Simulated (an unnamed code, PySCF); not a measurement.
Cohesive energy (eV/atom) along a series of related solids, from PBE (unnamed code, PySCF; the runs differ in potentials, basis or settings); PBE-D4 (PAW; the unnamed code); r²SCANh (plane waves, PAW; the unnamed code).

```csv
solid,PBE,PBE-D4,r²SCANh,measured
zinc-blende GaN (metastable phase),4.39,4.79,4.40,–
zinc-blende GaP,3.39,3.89,3.61,3.61
zinc-blende GaAs,3.15,3.56,3.28,3.34
zinc-blende GaSb,2.82,3.24,2.90,3.03
```

r²SCANh less measured, from the printed values: zinc-blende GaP 0.00 eV/atom, zinc-blende GaAs -0.06 eV/atom, zinc-blende GaSb -0.13 eV/atom.

A member of the series is missing where a level wasn't run or failed, where a doubt is noted on the run or the magnetic state, for phases of high temperature or layered ones, and where values are held back for tests.

Spin–orbit coupling is left out, also for the solids with elements from indium on (zinc-blende GaSb); its size isn't shown.

The PBE value of zinc-blende GaP is from PySCF (GTH pseudopotentials, Gaussian bases), that of zinc-blende GaN from the unnamed code (plane waves, PAW). For GaP the step from PBE to PBE-D4 thus holds a difference between the set-ups as well as dispersion, and looks too large beside the other solids; small differences along the PBE column aren't chemistry alone.

A dash: no measured value is used.

Free atoms are spin-polarised, in the lowest state found; at levels without +SOC their spin–orbit coupling is left out. The solid named is at each level's own relaxed cell; a reference phase can be a single point on another level's cell. The unnamed code's density-functional and Hartree–Fock values are scalar-relativistic unless marked +SOC, with PAW data made under PBE.

Measured values are for low temperature or corrected to a static lattice. References as tabulated in Mejia-Rodriguez and Trickey (2018), arXiv:1807.09216; Paulus et al. (1996), arXiv:cond-mat/9605064.
